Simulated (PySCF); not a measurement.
**CHNO (SMILES N=C=O) at RPA@r2SCAN/def2-SVPD (max memory mb 1860)**

Aim: the vertical ionisation energy of CHNO at RPA@r2SCAN/def2-SVPD (max memory mb 1860), from 2 runs. Input form: a Python script.

The results are computed with PySCF 2.14.0.

### Step 1. The system as given

CHNO: 4 atoms, total charge 0, spin state singlet. As SMILES, `N=C=O`. The coordinates come from a PBE0-D4/def2-TZVP relaxation.

Bond lengths: N1–C2 1.208 Å, C2–O3 1.161 Å, N1–H4 1.004 Å. Angles: N1–C2–O3 173.0°, C2–N1–H4 125.4°.

### Step 2. A single-point energy at RPA@r2SCAN/def2-SVPD (max memory mb 1860)

run.py

```python
from pyscf import gto, dft
from pyscf.gw.rpa import RPA

mol = gto.Mole()
mol.atom = '''
N    0.505000  -0.390800  -0.422600
C   -0.462300   0.160800   0.046400
O   -1.461800   0.645200   0.383400
H    1.419000  -0.415200  -0.007200
'''
mol.basis = 'def2-svpd'
mol.verbose = 4
mol.max_memory = 1860
mol.build()

mf = dft.RKS(mol, xc='r2scan')
mf.conv_tol = 1e-10
mf.grids.level = 4
mf.kernel()
if not mf.converged:
    mf = mf.newton().run(mf.mo_coeff, mf.mo_occ)

rpa = RPA(mf, frozen=3)
rpa.kernel()
e_exx = mf.to_hf().energy_tot(mf.make_rdm1())
energy = e_exx + rpa.e_corr
print('E(%s) = %.9f' % ('R2SCAN', energy))
```

Launch:

```
$ OMP_NUM_THREADS=1 python run.py
```

The log of the run:

```text
PySCF version 2.14.0

[INPUT] num. atoms = 4
[INPUT] num. electrons = 22
[INPUT] charge = 0
[INPUT] spin (= nelec alpha-beta = 2S) = 0
[INPUT] symmetry False subgroup None
[INPUT] Mole.unit = angstrom
[INPUT] Symbol           X                Y                Z      unit          X                Y                Z       unit  Magmom
[INPUT]  1 N      0.505000000000  -0.390800000000  -0.422600000000 AA    0.954311692905  -0.738504969480  -0.798598260241 Bohr   0.0
[INPUT]  2 C     -0.462300000000   0.160800000000   0.046400000000 AA   -0.873620387386   0.303867960830   0.087683292180 Bohr   0.0
[INPUT]  3 O     -1.461800000000   0.645200000000   0.383400000000 AA   -2.762401648889   1.219251295569   0.724520996158 Bohr   0.0
[INPUT]  4 H      1.419000000000  -0.415200000000  -0.007200000000 AA    2.681521370758  -0.784614286919  -0.013606028097 Bohr   0.0

nuclear repulsion = 59.4805940974794
number of shells = 29
number of NR pGTOs = 103
number of NR cGTOs = 71
basis = def2-svpd
ecp = {}

******** <class 'pyscf.dft.rks.RKS'> ********
method = RKS
initial guess = minao
damping factor = 0
level_shift factor = 0
DIIS = <class 'pyscf.scf.diis.CDIIS'>
diis_start_cycle = 1
diis_space = 8
diis_damp = 0
SCF conv_tol = 1e-10
SCF conv_tol_grad = None
SCF max_cycles = 50
direct_scf = True
direct_scf_tol = 1e-13
XC library pyscf.dft.libxc version 7.0.0
    S. Lehtola, C. Steigemann, M. J.T. Oliveira, and M. A.L. Marques.,  SoftwareX 7, 1–5 (2018)
XC functionals = r2scan
    J. W. Furness, A. D. Kaplan, J. Ning, J. P. Perdew, and J. Sun.,  J. Phys. Chem. Lett. 11, 8208-8215 (2020)
    J. W. Furness, A. D. Kaplan, J. Ning, J. P. Perdew, and J. Sun.,  J. Phys. Chem. Lett. 11, 9248-9248 (2020)
    J. W. Furness, A. D. Kaplan, J. Ning, J. P. Perdew, and J. Sun.,  J. Phys. Chem. Lett. 11, 8208-8215 (2020)
    J. W. Furness, A. D. Kaplan, J. Ning, J. P. Perdew, and J. Sun.,  J. Phys. Chem. Lett. 11, 9248-9248 (2020)
radial grids:
    Treutler-Ahlrichs [JCP 102, 346 (1995); DOI:10.1063/1.469408] (M4) radial grids

becke partition: Becke, JCP 88, 2547 (1988); DOI:10.1063/1.454033
pruning grids: <function nwchem_prune>
grids dens level: 4
symmetrized grids: False
atomic radii adjust function: <function treutler_atomic_radii_adjust>
small_rho_cutoff = 0
Set gradient conv threshold to 1e-05
Initial guess from minao.
tot grids = 100456
init E= -168.917588650857
  HOMO = -0.344171133006271  LUMO = -0.0511656098912674  gap/eV = 7.97309
cycle= 1 E= -168.391262000219  delta_E= 0.526  |g|= 0.684  |ddm|= 2.86
  HOMO = -0.203813763457443  LUMO = 0.00814785394024575  gap/eV = 5.76777
cycle= 2 E= -167.964335549896  delta_E= 0.427  |g|= 1.62  |ddm|= 2.12
  HOMO = -0.260792108740143  LUMO = -0.0121041382965217  gap/eV = 6.76714
cycle= 3 E= -168.445299778907  delta_E= -0.481  |g|= 0.394  |ddm|= 1.53
  HOMO = -0.284086083470993  LUMO = -0.0182146850093297  gap/eV = 7.23473
cycle= 4 E= -168.479117810747  delta_E= -0.0338  |g|= 0.096  |ddm|= 0.436
  HOMO = -0.289669335502755  LUMO = -0.0279981450032967  gap/eV = 7.12044
cycle= 5 E= -168.481159384198  delta_E= -0.00204  |g|= 0.022  |ddm|= 0.107
  HOMO = -0.286329206057974  LUMO = -0.0246194116111909  gap/eV = 7.12149
cycle= 6 E= -168.481277940258  delta_E= -0.000119  |g|= 0.00399  |ddm|= 0.0273
  HOMO = -0.286326464530681  LUMO = -0.0246271535022418  gap/eV = 7.12120
cycle= 7 E= -168.481282058047  delta_E= -4.12e-06  |g|= 0.000237  |ddm|= 0.00419
  HOMO = -0.286345385810309  LUMO = -0.024641537763646  gap/eV = 7.12132
cycle= 8 E= -168.481282069396  delta_E= -1.13e-08  |g|= 7.07e-05  |ddm|= 0.000267
  HOMO = -0.286345964508572  LUMO = -0.0246406655429325  gap/eV = 7.12136
cycle= 9 E= -168.481282070558  delta_E= -1.16e-09  |g|= 6.05e-06  |ddm|= 7.3e-05
  HOMO = -0.28634669703002  LUMO = -0.0246410677993225  gap/eV = 7.12137
cycle= 10 E= -168.481282070567  delta_E= -8.84e-12  |g|= 1.17e-06  |ddm|= 1.19e-05
  HOMO = -0.286346663274198  LUMO = -0.0246411455180322  gap/eV = 7.12137
Extra cycle  E= -168.481282070567  delta_E= -6.82e-13  |g|= 1.99e-06  |ddm|= 3.39e-06
converged SCF energy = -168.481282070567

******** <class 'pyscf.gw.rpa.RPA'> ********
method = RPA
nocc = 8  nmo = 68
frozen orbitals = 3
mem_avail = 1673.84  mem_blk = 0.04  auxlen = 215

******** <class 'pyscf.df.df.DF'> ********
auxbasis = auxmol.basis = {'O': 'def2-svpd-ri', 'H': 'def2-svpd-ri', 'C': 'def2-svpd-ri', 'N': 'def2-svpd-ri'}
Lowest orbital energy difference:  2.6171e-01
E(RPA) = -168.317376975398  E_corr = -0.689467838877787  E_hf = -167.627909136521
E(R2SCAN) = -168.313348291
```

Run time: 5.7 s. Hardware: 1 thread of Intel Xeon 6975P-C (Granite Rapids), shared host; peak memory 0.38 GiB.

### Step 3. The doublet cation

calc.py

```python
from pyscf import gto, dft
from pyscf.gw.urpa import URPA

system = gto.Mole()
system.atom = '''
N      0.954312    -0.738505    -0.798598
C     -0.873620     0.303868     0.087683
O     -2.762402     1.219251     0.724521
H      2.681521    -0.784614    -0.013606
'''
system.unit = 'bohr'
system.verbose = 3
system.basis = 'def2-svpd'
system.spin = 1
system.max_memory = 1860
system.charge = 1
system.build()

mf = dft.UKS(system, xc='r2scan')
mf.grids.level = 4
mf.conv_tol = 1e-10
mf.kernel()
if not mf.converged:
    mf = mf.newton().run(mf.mo_coeff, mf.mo_occ)

rpa = URPA(mf, frozen=3)
rpa.kernel()
e_exx = mf.to_hf().energy_tot(mf.make_rdm1())
e_final = e_exx + rpa.e_corr
print('E = %.10f Eh' % e_final)
```

Launch:

```
$ OMP_NUM_THREADS=1 python calc.py
```

The log of the run:

```text
converged SCF energy = -168.052723218849  <S^2> = 0.7746339  2S+1 = 2.024484
E(URPA) = -167.889456895495  E_corr = -0.653553027012172  E_hf = -167.235903868483
E = -167.8854515765 Eh
```

It took 12 s on 1 thread of Intel Xeon 6975P-C (Granite Rapids), shared host; peak memory 0.39 GiB.

### Step 4. Summary of results

At RPA@r2SCAN/def2-SVPD (max memory mb 1860), 3 core orbitals frozen:

| quantity | value |
| --- | --- |
| singlet CHNO: total energy | -168.31335 Eh |
| singlet CHNO: dipole moment (r2SCAN Kohn–Sham density) | 2.11 D |
| singlet CHNO: HOMO energy (r2SCAN Kohn–Sham orbitals) | -7.79 eV |
| singlet CHNO: LUMO energy (r2SCAN Kohn–Sham orbitals) | -0.67 eV |
| singlet CHNO: HOMO–LUMO gap (r2SCAN Kohn–Sham orbitals) | 7.12 eV |
| singlet CHNO: RPA correlation energy (valence) | -689.5 mEh |
| doublet cation: total energy | -167.88545 Eh |
| doublet cation: HOMO energy (r2SCAN Kohn–Sham orbitals) (highest over α and β) | -17.27 eV |
| doublet cation: LUMO energy (r2SCAN Kohn–Sham orbitals) (lowest over α and β) | -15.42 eV |
| doublet cation: RPA correlation energy (valence) | -653.6 mEh |
| doublet cation: ⟨S²⟩ | 0.775 |
| vertical ionisation energy (to the doublet cation) | 11.644 eV |

In words: The vertical ionisation energy comes to 11.64 eV (1123 kJ/mol).
